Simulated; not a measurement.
# CH₅FSi: one molecule under many settings

Aim: run CH₅FSi under a spread of inputs, and see what each costs and gives.

Program: an electronic-structure code, Gaussian basis. Level of theory: the settings change from run to run. These are calculated values, not measurements.

## Step 1: The geometry

The geometry comes from an earlier relaxation with PBE0-D4 in a triple-zeta def2 set; it is a stationary point, not always the lowest conformer.

SMILES `C[SiH2]F`, 8 atoms, charge 0, spin multiplicity 1.

Atoms are counted from 1 here; the program's logs count them from 0.

Bond lengths: C1–Si2 1.853 Å, C1–H4 1.092 Å, C1–H5 1.094 Å, C1–H6 1.092 Å, Si2–F3 1.604 Å, Si2–H7 1.485 Å, Si2–H8 1.485 Å. Angles: Si2–C1–H4 111.0°, Si2–C1–H5 110.1°, Si2–C1–H6 111.1°, H4–C1–H5 108.1°, H4–C1–H6 108.4°, H5–C1–H6 108.1°, C1–Si2–F3 109.4°, C1–Si2–H7 111.5°, C1–Si2–H8 111.5°, F3–Si2–H7 107.3°, F3–Si2–H8 107.3°, H7–Si2–H8 109.7°.

## Step 2: CAM-B3LYP/def2-SVP

Set apart from the defaults: density fitting with def2-universal-jkfit, finite nuclei, high accuracy, the search for lower states set to off.

File in.yaml:

```yaml
crystal:
  periodic: [false, false, false]
  atoms:
    - {symbol: C, position_ang: [-0.521368, 0.700322, -0.437023]}
    - {symbol: Si, position_ang: [0.448405, -0.641987, 0.395191]}
    - {symbol: F, position_ang: [1.946493, -0.649558, -0.178754]}
    - {symbol: H, position_ang: [-0.562374, 0.542531, -1.517142]}
    - {symbol: H, position_ang: [-1.546705, 0.713199, -0.056522]}
    - {symbol: H, position_ang: [-0.077171, 1.680254, -0.248375]}
    - {symbol: H, position_ang: [0.538719, -0.420776, 1.860681]}
    - {symbol: H, position_ang: [-0.133701, -1.981185, 0.126044]}
basis:
  gaussian: {orbitals: def2-SVP, fitting: {mean_field: def2-universal-jkfit}, nuclear_model: gaussian}
hamiltonian: {xc: {name: CAM-B3LYP}}
accuracy: high
scf: {lower_state_search: off}
output: {forces: true}
```

On the command line:

```
dft run in.yaml --threads 2 --pin off --events-out ev --progress --plain --max-ram 20480MiB --backend cpu
```

Standard output:

```text
Functional definition: CAM-B3LYP
  name "CAM-B3LYP"
  cite "Yanai, Tew & Handy, Chem. Phys. Lett. 393, 51 (2004) doi:10.1016/j.cplett.2004.06.011"
  cite "Iikura, Tsuneda, Yanai & Hirao, J. Chem. Phys. 115, 3540 (2001) doi:10.1063/1.1383587"
  cite "Becke, Phys. Rev. A 38, 3098 (1988) doi:10.1103/PhysRevA.38.3098"
  cite "Lee, Yang & Parr, Phys. Rev. B 37, 785 (1988) doi:10.1103/PhysRevB.37.785"
  cite "Vosko, Wilk & Nusair, Can. J. Phys. 58, 1200 (1980) doi:10.1139/p80-159"
  parameter alpha = 0.19
  parameter beta = 0.46
  parameter omega = 0.33/bohr
  parameter ac = 0.81
  # Exact exchange under (alpha + beta erf(omega r))/r, Becke's under what is left of 1/r.
  exchange = (1 - alpha - beta)*b88_x + beta*b88_x_sr(omega) + alpha*exact_x + beta*exact_x_lr(omega)
  correlation = (1 - ac)*vwn5_c + ac*lyp_c
these checks for a lower state are left out or cut short: stability, starts, cluster_reference, orbital_swaps, neighbouring_geometries, increment
370 factors; integrals over basis functions are off by at most 3.4e-1 eV
370 factors; integrals over basis functions are off by at most 9.0e-8 eV
mean field evaluation 1: about -11704.3750 eV, gradient 4.3e1 eV
mean field evaluation 2: about -11704.4790 eV, gradient 4.4e1 eV
mean field evaluation 4: about -11708.0652 eV, gradient 1.3e0 eV
mean field evaluation 8: about -11708.0726 eV, gradient 3.8e-3 eV
mean field evaluation 16: about -11708.0726 eV, gradient 1.9e-7 eV
mean field -11708.07255766 eV, -430.2637304775 hartree, gradient 6.0e-8 eV, S^2 0.000000; 0 other end points of the search recorded, 0 dependent functions left out
the calculation of the forces begins
reference -11708.07257569 eV, -430.2637311399 hartree; 17, 17 occupied and 54, 54 virtual orbitals, 370 factors
Total energy: -11708.07257569 eV, -430.2637311399 hartree
Atom 0 at    -0.521368     0.700322    -0.437023 Å, force     0.074484    -0.138982     0.096134 eV/Å
Atom 1 at     0.448405    -0.641987     0.395191 Å, force    -0.575485    -0.096672     0.308989 eV/Å
Atom 2 at     1.946493    -0.649558    -0.178754 Å, force     0.731243     0.009148    -0.291064 eV/Å
Atom 3 at    -0.562374     0.542531    -1.517142 Å, force    -0.013002    -0.033278    -0.271616 eV/Å
Atom 4 at    -1.546705     0.713199    -0.056522 Å, force    -0.256401     0.016447     0.083782 eV/Å
Atom 5 at    -0.077171     1.680254    -0.248375 Å, force     0.107813     0.249134     0.042170 eV/Å
Atom 6 at     0.538719    -0.420776     1.860681 Å, force    -0.024275     0.021198     0.042275 eV/Å
Atom 7 at    -0.133701    -1.981185     0.126044 Å, force    -0.044377    -0.026995    -0.010669 eV/Å
Dipole moment:    -0.333275     0.128739     0.013447 e Å
Checks for a lower state left out: stability, starts, cluster_reference, orbital_swaps, neighbouring_geometries, increment
```

It took 1.5 s on 2 threads of AMD EPYC 7R13, shared host.

Largest force 0.787 eV/Å, dipole 1.72 D.

## Step 3: wB97/6-31G*

This run has charge -1, multiplicity 2.

Changes to in.yaml since step 2:

```diff
@@ -12,6 +12,5 @@
 basis:
-  gaussian: {orbitals: def2-SVP, fitting: {mean_field: def2-universal-jkfit}, nuclear_model: gaussian}
-hamiltonian: {xc: {name: CAM-B3LYP}}
-accuracy: high
-scf: {lower_state_search: off}
-output: {forces: true}
+  gaussian: {orbitals: "6-31G*"}
+total_charge: -1
+magnetization: {spin_polarized: true, initial_magnetization: 1}
+hamiltonian: {xc: {name: wB97}}
```

Same command.

Standard output:

```text
Functional definition: wB97
  name "wB97"
  cite "Chai & Head-Gordon, J. Chem. Phys. 128, 084106 (2008) doi:10.1063/1.2834918"
  cite "Becke, J. Chem. Phys. 107, 8554 (1997) doi:10.1063/1.475007"
  parameter omega = 0.4/bohr
  parameter cx1 = 1.13116
  parameter cx2 = -2.74915
  parameter cx3 = 12.0900
  parameter cx4 = -5.71642
  parameter css1 = -2.55352
  parameter css2 = 11.8926
  parameter css3 = -26.9452
  parameter css4 = 17.0927
  parameter cos1 = 3.99051
  parameter cos2 = -17.0066
  parameter cos3 = 1.07292
  parameter cos4 = 8.88211
  # The coefficients of nought are those of the uniform gas.
  exchange = spin_sum(e_x_unif_sr(omega)*poly(b97_u_x, 1, cx1, cx2, cx3, cx4)) + exact_x_lr(omega)
  correlation = spin_sum(e_c_pw_same_spin*poly(b97_u_same, 1, css1, css2, css3, css4))
      + integral(e_c_pw_opposite_spin*poly(b97_u_opposite, 1, cos1, cos2, cos3, cos4))
725 factors; their error is unknown
251 factors; integrals over basis functions are off by at most 1.2e-5 eV
mean field evaluation 1: about -11709.2923 eV, gradient 1.2e1 eV
mean field evaluation 2: about -11709.9015 eV, gradient 7.6e0 eV
mean field evaluation 4: about -11710.1239 eV, gradient 7.0e-1 eV
mean field evaluation 8: about -11710.1472 eV, gradient 1.5e-1 eV
mean field evaluation 16: about -11710.0935 eV, gradient 2.6e-3 eV
mean field -11710.09350456 eV, -430.3379989061 hartree, gradient 4.8e-5 eV, S^2 0.753022; 2 other end points of the search recorded, 0 dependent functions left out
reference -11710.09350207 eV, -430.3379988145 hartree; 18, 17 occupied and 41, 42 virtual orbitals, 725 factors
Total energy: -11710.09350207 eV, -430.3379988145 hartree
```

It took 4.8 s on 2 threads of AMD EPYC 7R13, shared host.

⟨S²⟩ 0.753.

## Step 4: r2SCAN0/6-31G

Changes to in.yaml since step 3:

```diff
@@ -12,5 +12,3 @@
 basis:
-  gaussian: {orbitals: "6-31G*"}
-total_charge: -1
-magnetization: {spin_polarized: true, initial_magnetization: 1}
-hamiltonian: {xc: {name: wB97}}
+  gaussian: {orbitals: 6-31G}
+hamiltonian: {xc: {name: r2SCAN0}}
```

Launched as before.

Standard output:

```text
Functional definition: r2SCAN0
  name "r2SCAN0"
  cite "Bursch, Neugebauer, Ehlert & Grimme, J. Chem. Phys. 156, 134105 (2022) doi:10.1063/5.0086040"
  cite "Furness, Kaplan, Ning, Perdew & Sun, J. Phys. Chem. Lett. 11, 8208 (2020) doi:10.1021/acs.jpclett.0c02405"
  cite "Furness, Kaplan, Ning, Perdew & Sun, J. Phys. Chem. Lett. 11, 9248 (2020) doi:10.1021/acs.jpclett.0c03077"
  parent r2scan
  parameter a = 0.25
  parameter k0 = 0.174
  parameter k1 = 0.065
  parameter a1 = 4.9479
  exchange = (1 - a)*r2scan_x(k0 = k0, k1 = k1, a1 = a1) + a*exact_x
  correlation = r2scan_c
502 factors; integrals over basis functions are off by at most 2.1e-4 eV
mean field evaluation 1: about -11705.1694 eV, gradient 4.2e1 eV
mean field evaluation 2: about -11704.4265 eV, gradient 4.7e1 eV
mean field evaluation 4: about -11708.7446 eV, gradient 1.1e0 eV
mean field evaluation 8: about -11708.8823 eV, gradient 1.5e-2 eV
mean field -11708.88233910 eV, -430.2934893963 hartree, gradient 4.8e-6 eV, S^2 0.000000; 0 other end points of the search recorded, 0 dependent functions left out
reference -11708.88234594 eV, -430.2934896479 hartree; 17, 17 occupied and 24, 24 virtual orbitals, 502 factors
Total energy: -11708.88234594 eV, -430.2934896479 hartree
```

Wall time 1 s (2 threads of AMD EPYC 7R13, shared host).

## Step 5: BLYP/cc-pVTZ

This run has unrestricted orbitals, relativity set to scalar, high accuracy.

Changes to in.yaml since step 4:

```diff
@@ -12,3 +12,6 @@
 basis:
-  gaussian: {orbitals: 6-31G}
-hamiltonian: {xc: {name: r2SCAN0}}
+  gaussian: {orbitals: cc-pVTZ}
+magnetization: {spin_polarized: true, initial_magnetization: 0}
+hamiltonian: {xc: {name: BLYP}, pseudopotentials: {relativity: scalar}}
+accuracy: high
+output: {forces: true}
```

The command is unchanged.

Standard output:

```text
Functional definition: BLYP
  name "BLYP"
  cite "Becke, Phys. Rev. A 38, 3098 (1988) doi:10.1103/PhysRevA.38.3098"
  cite "Lee, Yang & Parr, Phys. Rev. B 37, 785 (1988) doi:10.1103/PhysRevB.37.785"
  parameter beta = 0.0042
  parameter a = 0.04918
  parameter b = 0.132
  parameter c = 0.2533
  parameter d = 0.349
  exchange = b88_x(beta = beta)
  correlation = lyp_c(a = a, b = b, c = c, d = d)
2888 factors; integrals over basis functions are off by at most 3.6e-9 eV
mean field evaluation 1: about -11723.0793 eV, gradient 5.0e1 eV
mean field evaluation 2: about -11707.7497 eV, gradient 7.3e1 eV
mean field evaluation 4: about -11732.7117 eV, gradient 7.4e0 eV
mean field evaluation 8: about -11732.9045 eV, gradient 4.9e-2 eV
mean field evaluation 16: about -11732.9046 eV, gradient 5.2e-6 eV
mean field -11732.90456245 eV, -431.1762898217 hartree, gradient 3.1e-8 eV, S^2 0.000000; 0 other end points of the search recorded, 0 dependent functions left out
the calculation of the forces begins
reference -11732.90461591 eV, -431.1762917864 hartree; 17, 17 occupied and 147, 147 virtual orbitals, 2888 factors
Total energy: -11732.90461591 eV, -431.1762917864 hartree
Relativity: scalar
Atom 0 at    -0.521368     0.700322    -0.437023 Å, force    -0.135411     0.172390    -0.102608 eV/Å
Atom 1 at     0.448405    -0.641987     0.395191 Å, force    -0.654999    -0.248437     0.476353 eV/Å
Atom 2 at     1.946493    -0.649558    -0.178754 Å, force     0.985489    -0.014898    -0.367965 eV/Å
Atom 3 at    -0.562374     0.542531    -1.517142 Å, force    -0.024939     0.002828    -0.141982 eV/Å
Atom 4 at    -1.546705     0.713199    -0.056522 Å, force    -0.146366     0.030240     0.029337 eV/Å
Atom 5 at    -0.077171     1.680254    -0.248375 Å, force     0.034057     0.140324     0.010405 eV/Å
Atom 6 at     0.538719    -0.420776     1.860681 Å, force    -0.008023     0.007956     0.102593 eV/Å
Atom 7 at    -0.133701    -1.981185     0.126044 Å, force    -0.049810    -0.090403    -0.006133 eV/Å
Dipole moment:    -0.305661     0.134194    -0.002178 e Å
```

Wall time 10 s (2 threads of AMD EPYC 7R13, shared host); peak memory 0.68 GiB.

Largest force 1.052 eV/Å, dipole 1.60 D, ⟨S²⟩ 0.000.

## Step 6: CAM-B3LYP/aug-pcseg-2

This run has charge +1, multiplicity 2.

Changes to in.yaml since step 5:

```diff
@@ -12,6 +12,5 @@
 basis:
-  gaussian: {orbitals: cc-pVTZ}
-magnetization: {spin_polarized: true, initial_magnetization: 0}
-hamiltonian: {xc: {name: BLYP}, pseudopotentials: {relativity: scalar}}
-accuracy: high
-output: {forces: true}
+  gaussian: {orbitals: aug-pcseg-2}
+total_charge: 1
+magnetization: {spin_polarized: true, initial_magnetization: 1}
+hamiltonian: {xc: {name: CAM-B3LYP}}
```

The command is unchanged.

Standard output:

```text
Functional definition: CAM-B3LYP
  name "CAM-B3LYP"
  cite "Yanai, Tew & Handy, Chem. Phys. Lett. 393, 51 (2004) doi:10.1016/j.cplett.2004.06.011"
  cite "Iikura, Tsuneda, Yanai & Hirao, J. Chem. Phys. 115, 3540 (2001) doi:10.1063/1.1383587"
  cite "Becke, Phys. Rev. A 38, 3098 (1988) doi:10.1103/PhysRevA.38.3098"
  cite "Lee, Yang & Parr, Phys. Rev. B 37, 785 (1988) doi:10.1103/PhysRevB.37.785"
  cite "Vosko, Wilk & Nusair, Can. J. Phys. 58, 1200 (1980) doi:10.1139/p80-159"
  parameter alpha = 0.19
  parameter beta = 0.46
  parameter omega = 0.33/bohr
  parameter ac = 0.81
  # Exact exchange under (alpha + beta erf(omega r))/r, Becke's under what is left of 1/r.
  exchange = (1 - alpha - beta)*b88_x + beta*b88_x_sr(omega) + alpha*exact_x + beta*exact_x_lr(omega)
  correlation = (1 - ac)*vwn5_c + ac*lyp_c
1052 factors; their error is unknown
503 factors; integrals over basis functions are off by at most 3.0e-5 eV
mean field evaluation 1: about -11689.9027 eV, gradient 6.3e1 eV
mean field evaluation 2: about -11668.2950 eV, gradient 9.9e1 eV
mean field evaluation 4: about -11703.8400 eV, gradient 6.1e0 eV
mean field evaluation 8: about -11704.0702 eV, gradient 2.9e-1 eV
mean field evaluation 16: about -11704.0936 eV, gradient 3.5e-3 eV
mean field evaluation 32: about -11704.3886 eV, gradient 3.7e-5 eV
mean field -11704.38861019 eV, -430.1283479050 hartree, gradient 1.6e-5 eV, S^2 0.756727; 2 other end points of the search recorded, 0 dependent functions left out
reference -11704.38873856 eV, -430.1283526224 hartree; 17, 16 occupied and 240, 241 virtual orbitals, 1052 factors
Total energy: -11704.38873856 eV, -430.1283526224 hartree
```

It took 31 s on 2 threads of AMD EPYC 7R13, shared host; peak memory 1.1 GiB.

⟨S²⟩ 0.757.

(Continued in part 2 of 2.)
